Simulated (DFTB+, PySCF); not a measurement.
**Cohesive energy of diamond: levels of theory against measurement**

Reference value: 7.55 eV/atom (measured, static lattice: zero-point vibration energy added; as tabulated in Mejia-Rodriguez and Trickey (2018), arXiv:1807.09216).

Problem. What do DFTB cp2k-nonscc, PBE, Hartree–Fock, MP2, CCSD(T) give, and how far is each from the reference?

Solution. 
```csv
level (code),value (eV/atom),cell (Å³/atom),error (eV/atom)
DFTB cp2k-nonscc (DFTB+),9.26,5.68,+1.71
PBE (PySCF),7.72 ± 0.04,5.70,+0.17
Hartree–Fock (PySCF),5.36 ± 0.1,5.59,-2.19
MP2 (PySCF),8.10 ± 0.1,5.53,+0.55
CCSD(T) (PySCF),7.69 ± 0.1,5.60,+0.14
```

Leaving aside DFTB cp2k-nonscc (doubt noted below): Once the reference is moved by up to 0.03 eV/atom (a margin picked here for doubts on the reference and the settings) and values within 0.03 eV/atom count as equal, the nearest can be CCSD(T) (+0.14 eV/atom) or PBE (+0.17 eV/atom). Farthest off among them: Hartree–Fock (-2.19 eV/atom). No central value lands within 0.1 eV/atom, but the bar of CCSD(T) reaches into that range.

A ± on a computed value is a rough bar: the spread of its extrapolation, a floor set from checks against published values, or a statistical error. DFTB cp2k-nonscc: the free atoms are run in the same model without spin, which puts the carbon atom (a triplet) too high and so makes the cohesive energy too large. DFTB cp2k-nonscc: this tight-binding set is not self-consistent in the charges. Each level is taken at its own relaxed cell.

Differences are worked out from the printed values.
